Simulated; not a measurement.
# SiP₂ (singlet): the correlation ladder, cc-pVDZ

How much of the correlation energy of SiP₂ (singlet) does each wave-function method recover here?

Method: cc-pVDZ, core rule «outside noble gas», up to 15 orbitals frozen; program: unnamed code, Gaussian basis.

To be run: UHF; CCSD(T) on RHF; CCSD(T) on UHF; BCCD(T) on RHF; CISD; CCSDT(Q) on RHF; CCSDT(Q) on UHF; CASSCF and MRCISD+Q, 10 electrons in 10 orbitals; CASSCF and NEVPT2, 10 electrons in 10 orbitals.

14 further runs of the same task are left out: 9 that didn't finish, 5 set aside as unsound or not needed.

## (1) The system

The geometry is a PBE0/def2-TZVP stationary point (not a proven minimum).

3 atoms, charge 0, spin multiplicity 1.

Atoms are counted from 1 here; the program's logs count them from 0.

Bond lengths: P1–Si2 2.037 Å, Si2–P3 2.037 Å. Angles: P1–Si2–P3 180.0°.

In the tables R marks a restricted determinant and U an unrestricted one; 'valence' is the active space of 10 electrons in 10 orbitals; energies count from the table's Hartree-Fock row.

## (2) UHF

File in.yaml:

```yaml
crystal:
  periodic: [false, false, false]
  atoms:
    - {symbol: P, position_ang: [0.000000, 0.000000, 2.037300]}
    - {symbol: Si, position_ang: [0.000000, 0.000000, 0.000000]}
    - {symbol: P, position_ang: [0.000000, 0.000000, -2.037300]}
basis:
  gaussian: {orbitals: cc-pVDZ}
magnetization: {spin_polarized: true, initial_magnetization: 0}
hamiltonian: {xc: hf}
output: {orbitals: {seedname: orbitals}}
```

Run with:

```sh
dft run in.yaml --threads 1 --pin off --events-out ev --progress --plain --max-ram 2393MiB
```

What it wrote:

```text
Functional definition: HF
  name "HF"
  cite "Fock, Z. Phys. 61, 126 (1930) doi:10.1007/BF01340294"
  parent pbe
  exchange = exact_x
  correlation = 0
569 factors; integrals over basis functions are off by at most 7.6e-4 eV
mean field evaluation 1: about -26401.5170 eV, gradient 6.4e0 eV
mean field evaluation 2: about -26401.7920 eV, gradient 7.0e0 eV
mean field evaluation 4: about -26402.5950 eV, gradient 1.6e0 eV
mean field evaluation 8: about -26402.6655 eV, gradient 1.5e-1 eV
mean field evaluation 16: about -26402.8644 eV, gradient 1.3e0 eV
mean field evaluation 32: about -26403.9855 eV, gradient 5.8e-1 eV
mean field evaluation 64: about -26403.2219 eV, gradient 4.7e0 eV
mean field evaluation 96: about -26404.0037 eV, gradient 1.0e-2 eV
mean field evaluation 128: about -26403.9870 eV, gradient 4.4e-1 eV
mean field evaluation 160: about -26403.7993 eV, gradient 6.2e-1 eV
mean field evaluation 192: about -26400.3510 eV, gradient 7.8e0 eV
mean field evaluation 224: about -26403.7365 eV, gradient 6.3e-1 eV
mean field evaluation 256: about -26403.7150 eV, gradient 6.1e-1 eV
mean field evaluation 288: about -26403.9046 eV, gradient 4.2e-1 eV
mean field evaluation 320: about -26403.8572 eV, gradient 9.8e-1 eV
mean field evaluation 352: about -26403.9846 eV, gradient 6.1e-1 eV
mean field evaluation 384: about -26403.8557 eV, gradient 1.6e0 eV
mean field -26404.00372392 eV, -970.3292395777 hartree, gradient 1.5e-5 eV, S^2 1.280706; 10 other end points of the search recorded, 0 dependent functions left out
reference -26404.00372392 eV, -970.3292395777 hartree; 22, 22 occupied and 32, 32 virtual orbitals, 569 factors
Total energy: -26404.00372392 eV, -970.3292395777 hartree
```

Wall time 6 s (1 thread of Arm Neoverse V1, shared host).

From the report: ⟨S²⟩ of the determinant 1.281 (pure singlet: 0.00). The determinant is far from a pure spin state, so its energy mixes those of several spin states (harmless only where they are near-degenerate, as at dissociation).

The unrestricted solution breaks the spin symmetry, so the restricted determinant is unstable here.

## (3) CCSD(T) on RHF

in.yaml, as its differences from that of step 2:

```diff
@@ -8,4 +8,4 @@
   gaussian: {orbitals: cc-pVDZ}
-magnetization: {spin_polarized: true, initial_magnetization: 0}
-hamiltonian: {xc: hf}
-output: {orbitals: {seedname: orbitals}}
+magnetization: {spin_polarized: false}
+correlation: {method: ccsd_t, electrons: outside_noble_gas}
+output: {forces: true}
```

The command is unchanged.

What it wrote:

```text
Functional definition: HF
  name "HF"
  cite "Fock, Z. Phys. 61, 126 (1930) doi:10.1007/BF01340294"
  parent pbe
  exchange = exact_x
  correlation = 0
569 factors; integrals over basis functions are off by at most 7.6e-4 eV
mean field evaluation 1: about -26401.5170 eV, gradient 9.0e0 eV
mean field evaluation 2: about -26401.7920 eV, gradient 9.9e0 eV
mean field evaluation 4: about -26402.5950 eV, gradient 2.2e0 eV
mean field evaluation 8: about -26402.6655 eV, gradient 2.1e-1 eV
mean field evaluation 16: about -26402.6663 eV, gradient 2.0e-6 eV
mean field evaluation 32: about -26402.6663 eV, gradient 1.9e-6 eV
mean field evaluation 64: about -26397.0863 eV, gradient 1.7e1 eV
mean field evaluation 96: about -26398.3584 eV, gradient 1.0e-2 eV
mean field -26402.66625171 eV, -970.2800883804 hartree, gradient 2.0e-6 eV, S^2 0.000000; 2 other end points of the search recorded, 0 dependent functions left out; unrestricted orbitals would lower it
mean field evaluation 128: about -26402.6558 eV, gradient 4.4e-1 eV
mean field evaluation 160: about -26402.8388 eV, gradient 1.1e0 eV
mean field evaluation 192: about -26404.0032 eV, gradient 9.8e-2 eV
mean field evaluation 224: about -26403.9917 eV, gradient 3.6e-1 eV
mean field evaluation 256: about -26401.0199 eV, gradient 1.0e1 eV
mean field evaluation 288: about -26404.0031 eV, gradient 1.1e-1 eV
mean field evaluation 320: about -26403.5720 eV, gradient 1.6e-1 eV
mean field evaluation 352: about -26403.9877 eV, gradient 2.0e-4 eV
unrestricted determinant -26404.00372391 eV, -970.3292395773 hartree, S^2 1.2806
15 core orbitals not correlated: weight in the atoms' cores, before any rotation towards them, 1.000 or more for the frozen orbitals, at most 0.000 for the correlated occupied ones
reference -26402.66625171 eV, -970.2800883804 hartree; 7, 7 occupied and 32, 32 virtual orbitals, 569 factors
second order -8.29096283 eV of doubles, -0.00000000 eV of singles
cycle   1  -8.58855641 eV  change   -3.0e-1 eV  update   1.5e-1
cycle   2  -9.04400976 eV  change   -4.6e-1 eV  update   6.0e-2
cycle   3  -9.20867536 eV  change   -1.6e-1 eV  update   3.8e-2
cycle   4  -9.20968954 eV  change   -1.0e-3 eV  update   1.3e-2
cycle   5  -9.20803403 eV  change    1.7e-3 eV  update   6.2e-3
cycle   6  -9.20758863 eV  change    4.5e-4 eV  update   3.5e-3
cycle   7  -9.20946127 eV  change   -1.9e-3 eV  update   2.1e-3
cycle   8  -9.21095974 eV  change   -1.5e-3 eV  update   1.1e-3
cycle   9  -9.21071198 eV  change    2.5e-4 eV  update   3.4e-4
cycle  10  -9.21078042 eV  change   -6.8e-5 eV  update   1.1e-4
cycle  11  -9.21081579 eV  change   -3.5e-5 eV  update   4.1e-5
cycle  12  -9.21080095 eV  change    1.5e-5 eV  update   1.7e-5
cycle  13  -9.21081444 eV  change   -1.3e-5 eV  update   6.3e-6
cycle  14  -9.21080677 eV  change    7.7e-6 eV  update   2.1e-6
cycle  15  -9.21080663 eV  change    1.4e-7 eV  update   7.9e-7
perturbative correction -0.68995092 eV, -0.0253552287 hartree
the calculation of the forces begins
Total energy: -26412.56700926 eV, -970.6439345094 hartree
Atom 0 at     0.000000     0.000000     2.037300 Å, force    -0.000000    -0.000000     1.156168 eV/Å
Atom 1 at     0.000000     0.000000     0.000000 Å, force    -0.000000    -0.000000     0.000000 eV/Å
Atom 2 at     0.000000     0.000000    -2.037300 Å, force     0.000000    -0.000000    -1.156168 eV/Å
Dipole moment:    -0.000000    -0.000000    -0.000000 e Å
```

Run time: 8 s. Hardware: 1 thread of Arm Neoverse V1, shared host.

From the report: correlation -9.9008 eV; T1 0.041; largest double amplitude 0.20.

## (4) CCSD(T) on UHF

in.yaml, as its differences from that of step 3:

```diff
@@ -8,3 +8,3 @@
   gaussian: {orbitals: cc-pVDZ}
-magnetization: {spin_polarized: false}
+magnetization: {spin_polarized: true, initial_magnetization: 0}
 correlation: {method: ccsd_t, electrons: outside_noble_gas}
```

The command is unchanged.

What it wrote:

```text
Functional definition: HF
  name "HF"
  cite "Fock, Z. Phys. 61, 126 (1930) doi:10.1007/BF01340294"
  parent pbe
  exchange = exact_x
  correlation = 0
569 factors; integrals over basis functions are off by at most 7.6e-4 eV
mean field evaluation 1: about -26401.5170 eV, gradient 6.4e0 eV
mean field evaluation 2: about -26401.7920 eV, gradient 7.0e0 eV
mean field evaluation 4: about -26402.5950 eV, gradient 1.6e0 eV
mean field evaluation 8: about -26402.6655 eV, gradient 1.5e-1 eV
mean field evaluation 16: about -26402.6663 eV, gradient 1.5e-6 eV
mean field evaluation 32: about -26404.0026 eV, gradient 2.0e-1 eV
mean field evaluation 64: about -26403.2617 eV, gradient 4.6e0 eV
mean field evaluation 96: about -26404.0037 eV, gradient 1.0e-2 eV
mean field evaluation 128: about -26402.6475 eV, gradient 1.4e0 eV
mean field evaluation 160: about -26401.7776 eV, gradient 2.1e0 eV
mean field evaluation 192: about -26399.9470 eV, gradient 1.4e1 eV
mean field evaluation 224: about -26403.8168 eV, gradient 1.1e0 eV
mean field evaluation 256: about -26403.5703 eV, gradient 4.5e-3 eV
mean field evaluation 288: about -26398.1359 eV, gradient 1.2e1 eV
mean field evaluation 320: about -26402.6663 eV, gradient 7.3e-4 eV
mean field evaluation 352: about -26403.7987 eV, gradient 1.3e0 eV
mean field evaluation 384: about -26403.9040 eV, gradient 6.1e-1 eV
mean field evaluation 416: about -26403.9969 eV, gradient 3.5e-1 eV
mean field evaluation 448: about -26403.5703 eV, gradient 7.1e-3 eV
mean field evaluation 480: about -26401.0131 eV, gradient 2.6e0 eV
mean field evaluation 512: about -26403.5701 eV, gradient 3.0e-2 eV
mean field evaluation 544: about -26400.9720 eV, gradient 3.6e0 eV
mean field evaluation 576: about -26401.4374 eV, gradient 7.2e-4 eV
mean field evaluation 608: about -26401.2460 eV, gradient 7.1e-1 eV
mean field evaluation 640: about -26401.2586 eV, gradient 5.3e-1 eV
mean field evaluation 672: about -26400.4341 eV, gradient 2.2e-4 eV
mean field evaluation 704: about -26402.6662 eV, gradient 3.6e-2 eV
mean field evaluation 736: about -26401.8450 eV, gradient 1.8e-3 eV
mean field evaluation 768: about -26401.4359 eV, gradient 8.6e-3 eV
mean field evaluation 800: about -26401.1259 eV, gradient 1.0e-2 eV
mean field evaluation 832: about -26399.3529 eV, gradient 3.9e0 eV
mean field evaluation 864: about -26401.3062 eV, gradient 6.3e0 eV
mean field evaluation 896: about -26401.4207 eV, gradient 3.1e0 eV
mean field evaluation 928: about -26401.1259 eV, gradient 1.3e-4 eV
mean field evaluation 960: about -26401.4359 eV, gradient 1.6e-3 eV
mean field evaluation 992: about -26400.4341 eV, gradient 4.9e-4 eV
mean field evaluation 1024: about -26401.8271 eV, gradient 6.4e-1 eV
mean field evaluation 1056: about -26402.6648 eV, gradient 1.8e-1 eV
mean field evaluation 1088: about -26403.9877 eV, gradient 1.2e-2 eV
mean field evaluation 1120: about -26401.1259 eV, gradient 1.4e-2 eV
mean field evaluation 1152: about -26386.7780 eV, gradient 1.7e1 eV
mean field evaluation 1184: about -26400.5882 eV, gradient 6.7e0 eV
mean field evaluation 1216: about -26399.8916 eV, gradient 1.1e1 eV
mean field evaluation 1248: about -26403.5703 eV, gradient 5.9e-4 eV
mean field evaluation 1280: about -26402.6645 eV, gradient 1.4e-1 eV
mean field evaluation 1312: about -26403.9877 eV, gradient 8.0e-3 eV
mean field evaluation 1344: about -26401.4359 eV, gradient 3.2e-3 eV
mean field evaluation 1376: about -26401.8450 eV, gradient 6.2e-3 eV
mean field evaluation 1408: about -26401.1259 eV, gradient 5.3e-4 eV
mean field evaluation 1440: about -26400.4341 eV, gradient 1.5e-3 eV
mean field evaluation 1472: about -26401.4359 eV, gradient 8.1e-3 eV
mean field evaluation 1504: about -26400.7729 eV, gradient 3.0e0 eV
mean field evaluation 1536: about -26401.8865 eV, gradient 7.4e-1 eV
mean field evaluation 1568: about -26401.4712 eV, gradient 4.5e-1 eV
mean field evaluation 1600: about -26398.8852 eV, gradient 8.6e0 eV
mean field -26404.00372392 eV, -970.3292395777 hartree, gradient 9.2e-6 eV, S^2 1.280716; 24 other end points of the search recorded, 0 dependent functions left out
determinant -26404.00372392 eV, -970.3292395777 hartree, with singles and doubles -26412.45173591 eV, -970.6396982920 hartree
determinant -26403.98768507 eV, -970.3286501607 hartree, with singles and doubles -26412.48186710 eV, -970.6408055925 hartree
determinant -26403.57029994 eV, -970.3133115400 hartree, with singles and doubles -26411.87664441 eV, -970.6185640692 hartree
determinant -26402.66625171 eV, -970.2800883804 hartree, with singles and doubles -26411.87441967 eV, -970.6184823113 hartree
determinant -26401.84504769 eV, -970.2499096892 hartree, with singles and doubles -26410.83978948 eV, -970.5804603531 hartree
determinant -26401.43735827 eV, -970.2349273796 hartree, with singles and doubles -26410.12529711 eV, -970.5542032430 hartree
determinant -26401.43586174 eV, -970.2348723828 hartree, with singles and doubles -26410.13493942 eV, -970.5545575914 hartree
determinant -26401.12586792 eV, -970.2234803202 hartree, with singles and doubles -26410.48482744 eV, -970.5674157389 hartree
determinant -26404.00372392 eV, -970.3292395777 hartree, with singles and doubles -26412.47728062 eV, -970.6406370426 hartree
determinant -26403.98768507 eV, -970.3286501607 hartree, with singles and doubles -26412.49123524 eV, -970.6411498654 hartree
mean field evaluation 1632: about -26403.9877 eV, gradient 4.4e-6 eV
15 core orbitals not correlated: weight in the atoms' cores, before any rotation towards them, 1.000 or more for the frozen orbitals, at most 0.000 for the correlated occupied ones
reference -26403.98768507 eV, -970.3286501607 hartree; 7, 7 occupied and 32, 32 virtual orbitals, 569 factors
second order -7.08772195 eV of doubles, -0.00000000 eV of singles
cycle   1  -8.50354875 eV  change    1.4e-6 eV  update   1.2e-6
perturbative correction -0.58942039 eV, -0.0216607997 hartree
WARN: the results are in doubt because among natural orbitals full CI differs from the method by +0.540 eV
the calculation of the forces begins
Total energy: -26413.08065421 eV, -970.6628106132 hartree
Atom 0 at     0.000000     0.000000     2.037300 Å, force     0.000000    -0.000000     1.238691 eV/Å
Atom 1 at     0.000000     0.000000     0.000000 Å, force     0.000000    -0.000000    -0.000000 eV/Å
Atom 2 at     0.000000     0.000000    -2.037300 Å, force    -0.000000    -0.000000    -1.238690 eV/Å
Dipole moment:     0.000000     0.000000     0.000000 e Å
In doubt: among natural orbitals full CI differs from the method by +0.540 eV
```

It took 32 s on 1 thread of Arm Neoverse V1, shared host.

From the report: ⟨S²⟩ of the determinant 1.444 (pure singlet: 0.00); correlation -9.0930 eV; T1 0.058; largest double amplitude 0.12. The determinant is far from a pure spin state, so its energy mixes those of several spin states (harmless only where they are near-degenerate, as at dissociation). The program marks this result as in doubt; its last lines say why.

## (5) BCCD(T) on RHF

in.yaml, as its differences from that of step 4:

```diff
@@ -8,4 +8,3 @@
   gaussian: {orbitals: cc-pVDZ}
-magnetization: {spin_polarized: true, initial_magnetization: 0}
-correlation: {method: ccsd_t, electrons: outside_noble_gas}
-output: {forces: true}
+magnetization: {spin_polarized: false}
+correlation: {method: bccd_t, electrons: outside_noble_gas}
```

Launched as before.

What it wrote:

```text
Functional definition: HF
  name "HF"
  cite "Fock, Z. Phys. 61, 126 (1930) doi:10.1007/BF01340294"
  parent pbe
  exchange = exact_x
  correlation = 0
569 factors; integrals over basis functions are off by at most 7.6e-4 eV
mean field evaluation 1: about -26401.5170 eV, gradient 9.0e0 eV
mean field evaluation 2: about -26401.7920 eV, gradient 9.9e0 eV
mean field evaluation 4: about -26402.5950 eV, gradient 2.2e0 eV
mean field evaluation 8: about -26402.6655 eV, gradient 2.1e-1 eV
mean field evaluation 16: about -26402.6663 eV, gradient 2.0e-6 eV
mean field evaluation 32: about -26402.6663 eV, gradient 1.9e-6 eV
mean field evaluation 64: about -26397.0863 eV, gradient 1.7e1 eV
mean field evaluation 96: about -26398.3584 eV, gradient 1.0e-2 eV
mean field -26402.66625171 eV, -970.2800883804 hartree, gradient 2.0e-6 eV, S^2 0.000000; 2 other end points of the search recorded, 0 dependent functions left out; unrestricted orbitals would lower it
mean field evaluation 128: about -26402.6558 eV, gradient 4.4e-1 eV
mean field evaluation 160: about -26402.8388 eV, gradient 1.1e0 eV
mean field evaluation 192: about -26404.0032 eV, gradient 9.8e-2 eV
mean field evaluation 224: about -26403.9917 eV, gradient 3.6e-1 eV
mean field evaluation 256: about -26401.0199 eV, gradient 1.0e1 eV
mean field evaluation 288: about -26404.0031 eV, gradient 1.1e-1 eV
mean field evaluation 320: about -26403.5720 eV, gradient 1.6e-1 eV
mean field evaluation 352: about -26403.9877 eV, gradient 2.0e-4 eV
unrestricted determinant -26404.00372391 eV, -970.3292395773 hartree, S^2 1.2806
15 core orbitals not correlated: weight in the atoms' cores, before any rotation towards them, 1.000 or more for the frozen orbitals, at most 0.000 for the correlated occupied ones
reference -26402.66625171 eV, -970.2800883804 hartree; 7, 7 occupied and 32, 32 virtual orbitals, 569 factors
second order -8.29096283 eV of doubles, -0.00000000 eV of singles
cycle   1  -8.65210053 eV  change   -3.6e-1 eV  update   1.5e-1
cycle   2  -9.08515945 eV  change   -4.3e-1 eV  update   5.6e-2
cycle   3  -9.18418196 eV  change   -9.9e-2 eV  update   3.8e-2
cycle   4  -9.14782954 eV  change    3.6e-2 eV  update   1.4e-2
cycle   5  -9.13819156 eV  change    9.6e-3 eV  update   7.7e-3
cycle   6  -9.13860456 eV  change   -4.1e-4 eV  update   3.9e-3
cycle   7  -9.13973182 eV  change   -1.1e-3 eV  update   2.4e-3
cycle   8  -9.14263227 eV  change   -2.9e-3 eV  update   1.4e-3
cycle   9  -9.14353634 eV  change   -9.0e-4 eV  update   5.3e-4
cycle  10  -9.14329279 eV  change    2.4e-4 eV  update   2.1e-4
cycle  11  -9.14339823 eV  change   -1.1e-4 eV  update   8.4e-5
cycle  12  -9.14333064 eV  change    6.8e-5 eV  update   3.1e-5
cycle  13  -9.14337290 eV  change   -4.2e-5 eV  update   1.1e-5
cycle  14  -9.14336863 eV  change    4.3e-6 eV  update   3.1e-6
perturbative correction -0.75927773 eV, -0.0279029421 hartree
WARN: the results are in doubt because among natural orbitals full CI differs from the method by -0.096 eV
Total energy: -26412.56889807 eV, -970.6440039220 hartree
In doubt: among natural orbitals full CI differs from the method by -0.096 eV
```

It took 7 s on 1 thread of Arm Neoverse V1, shared host.

From the report: correlation -9.9026 eV; largest double amplitude 0.20. The program marks this result as in doubt; its last lines say why.

## (6) CISD

in.yaml, as its differences from that of step 5:

```diff
@@ -8,3 +8,2 @@
   gaussian: {orbitals: cc-pVDZ}
-magnetization: {spin_polarized: false}
-correlation: {method: bccd_t, electrons: outside_noble_gas}
+correlation: {active_space: {ras: {orbitals: [7, 0, 32], electrons: 14, max_holes: 2, max_particles: 2}, fixed_orbitals: true}}
```

The command is unchanged.

What it wrote:

```text
Functional definition: HF
  name "HF"
  cite "Fock, Z. Phys. 61, 126 (1930) doi:10.1007/BF01340294"
  parent pbe
  exchange = exact_x
  correlation = 0
569 factors; integrals over basis functions are off by at most 7.6e-4 eV
mean field evaluation 1: about -26401.5170 eV, gradient 9.0e0 eV
mean field evaluation 2: about -26401.7920 eV, gradient 9.9e0 eV
mean field evaluation 4: about -26402.5950 eV, gradient 2.2e0 eV
mean field evaluation 8: about -26402.6655 eV, gradient 2.1e-1 eV
mean field evaluation 16: about -26402.6663 eV, gradient 2.0e-6 eV
mean field evaluation 32: about -26402.6663 eV, gradient 2.0e-6 eV
mean field -26402.66625171 eV, -970.2800883804 hartree, gradient 2.0e-6 eV, S^2 0.000000; 2 other end points of the search recorded, 0 dependent functions left out
reference -26402.66625171 eV, -970.2800883804 hartree; 22, 22 occupied and 32, 32 virtual orbitals, 569 factors
state -26410.52878481 eV, -970.5690311426 hartree
Total energy: -26410.52878481 eV, -970.5690311426 hartree
```

Wall time 2.4 s (1 thread of Arm Neoverse V1, shared host).

From the report: 9,573 determinants.

(Part 1 of 2 ends here.)
